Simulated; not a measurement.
# Acetonitrile (C2H3N): single points with varied inputs, part 2 of 2

Gaussian basis; the settings change from run to run. Earlier steps stand in the parts before.

## Step 6: wB97M-V/def2-mTZVPP

Options: coordinates scaled by 0.92, high accuracy.

File in.yaml:

```yaml
crystal:
  periodic: [false, false, false]
  atoms:
    - {symbol: C, position_ang: [-0.251936, 0.298684, -0.204220]}
    - {symbol: C, position_ang: [0.516875, -0.619146, 0.382409]}
    - {symbol: N, position_ang: [1.126411, -1.346942, 0.847373]}
    - {symbol: H, position_ang: [0.113436, 0.526355, -1.110904]}
    - {symbol: H, position_ang: [-1.186800, -0.050926, -0.310092]}
    - {symbol: H, position_ang: [-0.279254, 1.133095, 0.352932]}
basis:
  gaussian: {orbitals: def2-mTZVPP}
hamiltonian: {xc: {name: wB97M-V}}
accuracy: high
```

Launch:

```bash
dft run in.yaml --threads 4 --pin off --events-out ev --progress --plain --max-ram 10444MiB
```

Log (excerpt; [...] marks lines left out):

```text
Functional definition: wB97M-V
  name "wB97M-V"
  cite "Mardirossian & Head-Gordon, J. Chem. Phys. 144, 214110 (2016) doi:10.1063/1.4952647"
  cite "Becke, J. Chem. Phys. 107, 8554 (1997) doi:10.1063/1.475007"
  cite "Vydrov & Van Voorhis, J. Chem. Phys. 133, 244103 (2010) doi:10.1063/1.3521275"
  # Of w^i u^j: cxij and so on, Table III.
[...]
  gx(w, u) = 1 - cx + cx01*u + cx10*w
  gss(w, u) = css00 + css04*u^4 + css10*w + css20*w^2 + css43*w^4*u^3
  gos(w, u) = cos00 + cos10*w + (cos20 + cos21*u)*w^2 + (cos60 + cos61*u)*w^6
[...]
      + integral(e_c_pw_mod_opposite_spin*gos(b97_w_opposite, b97_u_opposite)) + vv10(b, c)
1560 factors; integrals over basis functions are off by at most 3.7e-9 eV
265 factors; integrals over basis functions are off by at most 2.4e-9 eV
[...]
mean field -3610.75201371 eV, -132.6926890484 hartree, gradient 1.5e-8 eV, S^2 0.000000; 0 other end points of the search recorded, 0 dependent functions left out
reference -3610.75201714 eV, -132.6926891742 hartree; 11, 11 occupied and 66, 66 virtual orbitals, 1560 factors
Total energy: -3610.75201714 eV, -132.6926891742 hartree
```

It took 3.5 s on 4 threads of Intel Xeon Platinum 8488C, shared host; peak memory 0.35 GiB.

## Step 7: HF/cc-pVDZ

Set apart from the defaults: charge -1, multiplicity 2.

File in.yaml:

```yaml
crystal:
  periodic: [false, false, false]
  atoms:
    - {symbol: C, position_ang: [-0.273844, 0.324656, -0.221978]}
    - {symbol: C, position_ang: [0.561820, -0.672985, 0.415662]}
    - {symbol: N, position_ang: [1.224360, -1.464067, 0.921057]}
    - {symbol: H, position_ang: [0.123300, 0.572125, -1.207504]}
    - {symbol: H, position_ang: [-1.290000, -0.055354, -0.337057]}
    - {symbol: H, position_ang: [-0.303537, 1.231625, 0.383621]}
basis:
  gaussian: {orbitals: cc-pVDZ}
total_charge: -1
magnetization: {spin_polarized: true, initial_magnetization: 1}
hamiltonian: {xc: {name: HF}}
output: {forces: true}
```

Launched as before.

Log (excerpt; [...] marks lines left out):

```text
Functional definition: HF
  name "HF"
  cite "Fock, Z. Phys. 61, 126 (1930) doi:10.1007/BF01340294"
  parent pbe
[...]
530 factors; integrals over basis functions are off by at most 1.1e-3 eV
[...]
a density is far from that of the atoms, so the factors are made again for it
570 factors; integrals over basis functions are off by at most 1.1e-3 eV
mean field -3586.01146234 eV, -131.7834905552 hartree, gradient 2.6e-5 eV, S^2 0.754948; 0 other end points of the search recorded, 0 dependent functions left out
[...]
reference -3586.01146234 eV, -131.7834905552 hartree; 12, 11 occupied and 45, 46 virtual orbitals, 570 factors
Total energy: -3586.01146234 eV, -131.7834905552 hartree
Atom 0 at    -0.273844     0.324656    -0.221978 Å, force    -0.058390     0.070454    -0.043702 eV/Å
Atom 1 at     0.561820    -0.672985     0.415662 Å, force     1.192006    -1.423158     0.909445 eV/Å
Atom 2 at     1.224360    -1.464067     0.921057 Å, force    -0.566944     0.676985    -0.432430 eV/Å
Atom 3 at     0.123300     0.572125    -1.207504 Å, force     0.372111     0.215889    -0.894842 eV/Å
Atom 4 at    -1.290000    -0.055354    -0.337057 Å, force    -0.920569    -0.358087    -0.098513 eV/Å
Atom 5 at    -0.303537     1.231625     0.383621 Å, force    -0.018214     0.817918     0.560042 eV/Å
Dipole moment:     0.240053    -0.286458     0.183325 e Å
```

Wall time 0.95 s (4 threads of Intel Xeon Platinum 8488C, shared host).

Largest force 2.067 eV/Å, ⟨S²⟩ 0.755.

## Step 8: BLYP/6-31++G**

Set apart from the defaults: atoms shaken by 0.15 Å, density fitting with def2-universal-jkfit, D4 dispersion, high accuracy.

File in.yaml:

```yaml
crystal:
  periodic: [false, false, false]
  atoms:
    - {symbol: C, position_ang: [-0.442755, 0.071451, 0.026593]}
    - {symbol: C, position_ang: [0.660097, -0.782919, 0.349756]}
    - {symbol: N, position_ang: [1.076762, -1.488721, 0.759606]}
    - {symbol: H, position_ang: [-0.068418, 0.614828, -1.264403]}
    - {symbol: H, position_ang: [-1.271759, -0.006412, -0.436342]}
    - {symbol: H, position_ang: [-0.492956, 1.305598, 0.276879]}
basis:
  gaussian: {orbitals: "6-31++G**", fitting: {mean_field: def2-universal-jkfit}}
hamiltonian: {xc: {name: BLYP}, dispersion: d4}
accuracy: high
output: {forces: true}
```

Same command.

Log (excerpt; [...] marks lines left out):

```text
Functional definition: BLYP
  name "BLYP"
  cite "Becke, Phys. Rev. A 38, 3098 (1988) doi:10.1103/PhysRevA.38.3098"
  cite "Lee, Yang & Parr, Phys. Rev. B 37, 785 (1988) doi:10.1103/PhysRevB.37.785"
[...]
281 factors; integrals over basis functions are off by at most 3.5e-1 eV
[...]
mean field -3601.43377765 eV, -132.3502501891 hartree, gradient 6.5e-8 eV, S^2 0.000000; 0 other end points of the search recorded, 0 dependent functions left out
[...]
reference -3601.43382941 eV, -132.3502520912 hartree; 11, 11 occupied and 64, 64 virtual orbitals, 281 factors
Total energy: -3601.60688932 eV, -132.3566119258 hartree
Atom 0 at    -0.442755     0.071451     0.026593 Å, force     7.054256     8.461279    -1.961648 eV/Å
Atom 1 at     0.660097    -0.782919     0.349756 Å, force   -34.348932    52.856729   -29.680918 eV/Å
Atom 2 at     1.076762    -1.488721     0.759606 Å, force    33.506548   -53.980066    30.857559 eV/Å
Atom 3 at    -0.068418     0.614828    -1.264403 Å, force    -0.211168    -1.257260     2.416324 eV/Å
Atom 4 at    -1.271759    -0.006412    -0.436342 Å, force    -6.655824    -2.797363    -2.358608 eV/Å
Atom 5 at    -0.492956     1.305598     0.276879 Å, force     0.655120    -3.283319     0.727292 eV/Å
Dipole moment:    -0.402992     0.510802    -0.301336 e Å
```

Run time: 0.6 s. Hardware: 4 threads of Intel Xeon Platinum 8488C, shared host.

Largest force 70.631 eV/Å, dipole 3.44 D.

## Step 9: r2SCANh/6-31++G**

This run has D3(BJ) dispersion, the search for lower states set to off.

File in.yaml:

```yaml
crystal:
  periodic: [false, false, false]
  atoms:
    - {symbol: C, position_ang: [-0.273844, 0.324656, -0.221978]}
    - {symbol: C, position_ang: [0.561820, -0.672985, 0.415662]}
    - {symbol: N, position_ang: [1.224360, -1.464067, 0.921057]}
    - {symbol: H, position_ang: [0.123300, 0.572125, -1.207504]}
    - {symbol: H, position_ang: [-1.290000, -0.055354, -0.337057]}
    - {symbol: H, position_ang: [-0.303537, 1.231625, 0.383621]}
basis:
  gaussian: {orbitals: "6-31++G**"}
hamiltonian: {xc: {name: r2SCANh}, dispersion: d3bj}
scf: {lower_state_search: off}
output: {forces: true}
```

Same command.

Log (excerpt; [...] marks lines left out):

```text
Warning: the engine holds no damping parameters fitted to this dispersion correction and functional, so the run takes those fitted to r2scanh beside the three-body term, which d3bj leaves out (hamiltonian.dispersion, under Limitations)
Functional definition: r2SCANh
  name "r2SCANh"
  cite "Bursch, Neugebauer, Ehlert & Grimme, J. Chem. Phys. 156, 134105 (2022) doi:10.1063/5.0086040"
  cite "Furness, Kaplan, Ning, Perdew & Sun, J. Phys. Chem. Lett. 11, 8208 (2020) doi:10.1021/acs.jpclett.0c02405"
  cite "Furness, Kaplan, Ning, Perdew & Sun, J. Phys. Chem. Lett. 11, 9248 (2020) doi:10.1021/acs.jpclett.0c03077"
  parent r2scan
[...]
684 factors; integrals over basis functions are off by at most 9.1e-4 eV
[...]
mean field -3610.13607616 eV, -132.6700537608 hartree, gradient 1.7e-6 eV, S^2 0.000000; 0 other end points of the search recorded, 0 dependent functions left out
[...]
reference -3610.13609737 eV, -132.6700545402 hartree; 11, 11 occupied and 64, 64 virtual orbitals, 684 factors
Total energy: -3610.15614693 eV, -132.6707913481 hartree
Atom 0 at    -0.273844     0.324656    -0.221978 Å, force    -0.071398     0.085435    -0.054348 eV/Å
Atom 1 at     0.561820    -0.672985     0.415662 Å, force    -0.760338     0.907499    -0.580405 eV/Å
Atom 2 at     1.224360    -1.464067     0.921057 Å, force     0.851116    -1.016029     0.649504 eV/Å
Atom 3 at     0.123300     0.572125    -1.207504 Å, force     0.003850     0.007532    -0.018741 eV/Å
Atom 4 at    -1.290000    -0.055354    -0.337057 Å, force    -0.019943    -0.003051    -0.004094 eV/Å
Atom 5 at    -0.303537     1.231625     0.383621 Å, force    -0.003287     0.018614     0.008083 eV/Å
Dipole moment:    -0.493451     0.589134    -0.376475 e Å
Checks for a lower state left out: stability, starts, cluster_reference, orbital_swaps, neighbouring_geometries, increment
```

Run time: 0.55 s. Hardware: 4 threads of Intel Xeon Platinum 8488C, shared host.

Largest force 1.476 eV/Å, dipole 4.11 D.

## Step 10: r2SCAN50/6-31G*

This run has charge +1, multiplicity 2, restricted open-shell orbitals, D3(BJ) dispersion, the search for lower states set to off.

Edit in.yaml of step 9 so:

```diff
@@ -10,5 +10,6 @@
 basis:
-  gaussian: {orbitals: "6-31++G**"}
-hamiltonian: {xc: {name: r2SCANh}, dispersion: d3bj}
+  gaussian: {orbitals: "6-31G*"}
+total_charge: 1
+magnetization: {spin_polarized: false, initial_magnetization: 1}
+hamiltonian: {xc: {name: r2SCAN50}, dispersion: d3bj}
 scf: {lower_state_search: off}
-output: {forces: true}
```

The command is unchanged.

Log (excerpt; [...] marks lines left out):

```text
Warning: the engine holds no damping parameters fitted to this dispersion correction and functional, so the run takes those fitted to r2scan50 beside the three-body term, which d3bj leaves out (hamiltonian.dispersion, under Limitations)
Functional definition: r2SCAN50
  name "r2SCAN50"
  cite "Bursch, Neugebauer, Ehlert & Grimme, J. Chem. Phys. 156, 134105 (2022) doi:10.1063/5.0086040"
  cite "Furness, Kaplan, Ning, Perdew & Sun, J. Phys. Chem. Lett. 11, 8208 (2020) doi:10.1021/acs.jpclett.0c02405"
  cite "Furness, Kaplan, Ning, Perdew & Sun, J. Phys. Chem. Lett. 11, 9248 (2020) doi:10.1021/acs.jpclett.0c03077"
  parent r2scan
[...]
522 factors; integrals over basis functions are off by at most 5.8e-4 eV
[...]
mean field -3597.01339234 eV, -132.1878040253 hartree, gradient 1.3e-6 eV, S^2 0.750000; 0 other end points of the search recorded, 0 dependent functions left out
reference -3597.01339506 eV, -132.1878041253 hartree; 11, 10 occupied and 40, 41 virtual orbitals, 522 factors
Total energy: -3597.03753736 eV, -132.1886913383 hartree
Checks for a lower state left out: stability, starts, cluster_reference, orbital_swaps, neighbouring_geometries, increment
```

Run time: 3.5 s. Hardware: 4 threads of Intel Xeon Platinum 8488C, shared host.

## Step 11: The runs in one table

```tsv
level	charge	multiplicity	geometry	functions	energy (eV)	time
PBE-QIDH/6-31G*	1	2	shaken	51	-3590.176	2.2 s
B97M-V/aug-cc-pVTZ	0	1	relaxed	207	-3613.513	1.1 s
HSE06/cc-pVDZ	0	1	relaxed	57	-3608.018	0.4 s
SPW92/aug-cc-pVTZ	0	1	shaken	207	-3578.813	0.5 s
wB97M-V/def2-mTZVPP	0	1	scaled	77	-3610.752	3.5 s
HF/cc-pVDZ	-1	2	relaxed	57	-3586.011	0.95 s
BLYP/6-31++G**	0	1	shaken	75	-3601.607	0.6 s
r2SCANh/6-31++G**	0	1	relaxed	75	-3610.156	0.55 s
r2SCAN50/6-31G*	1	2	relaxed	51	-3597.038	3.5 s
```

## Step 12: What came out

The summary covers parts 1 to 2.

| quantity | value |
| --- | --- |
| runs | 9 |
| quickest | HSE06/cc-pVDZ, 0.4 s |
| slowest | wB97M-V/def2-mTZVPP, 3.5 s |
| spread of total energies, same state and geometry | 5.5 eV |
| dipole, same state and geometry | 3.78 to 4.11 D |

What this shows: Run time spans a factor of 9, from HSE06/cc-pVDZ to wB97M-V/def2-mTZVPP. The jobs differ in tasks and options as well as level. The totals spread over 5 eV; they can't be compared across methods or bases. 
